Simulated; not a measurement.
## Data sheet: LaPd$_{3}$ (DFT)

LaPd3:
```xyz
4
Lattice="4.2012 0.0000 0.0000 0.0000 4.2012 0.0000 0.0000 0.0000 4.2012" Properties=species:S:1:pos:R:3 pbc="T T T"
La     0.0000     0.0000     0.0000
Pd     0.0000     2.1006     2.1006
Pd     2.1006     0.0000     2.1006
Pd     2.1006     2.1006     0.0000
```

Space group Pm-3m (No. 221), Cu3Au type; conventional cell a = b = c = 4.2012 Å, α = β = γ = 90.00°.

Method: DFT-r²SCAN with PAW potentials. Geometry: relaxed at this level of theory. Other levels are named where they apply.

Cell and energy:

- Volume per atom = 18.54 Å³
- Density = 10.26 g/cm³
- Formation energy from the elements (no fitted shifts) = -0.83 eV/atom

Electronic structure:

- Electronic character: metallic (no gap)
- Density of states at the Fermi level: 0.24 states/eV per atom (mean over ±0.08 eV)
- Gap with spin–orbit coupling: none (metallic)

Mechanics:

* **Bulk modulus (Birch–Murnaghan fit)**: 119 GPa
* **Pressure derivative B′**: 4.9

Charges:

Bader charges: La +1.47, Pd -0.49 e

Measured values beside these (the calculation is for a static lattice, so differences also hold thermal and zero-point effects unless the basis says static lattice):

```tsv
quantity	measured	r²SCAN	basis and source
ΔH_f (eV/atom)	-0.80	-0.83	room temperature; 298 K; as given in Amanda Wang, Ryan Kingsbury, Matthew McDermott et al., Scientific Reports (2021), doi:10.1038/s41598-021-94550-5
```

The workflow started from an entry of the Crystallography Open Database (COD). Its standing as an ambient phase is unchecked. The r²SCAN relaxation kept the symmetry of its start; whether a distortion lowers the energy is not shown. The run is not spin-polarised. The references are the lowest solids computed at this level, not always the standard phases. Scalar-relativistic: spin–orbit coupling is off unless named, which matters more the heavier the elements.

Potentials: the later of the program's two PAW sets.
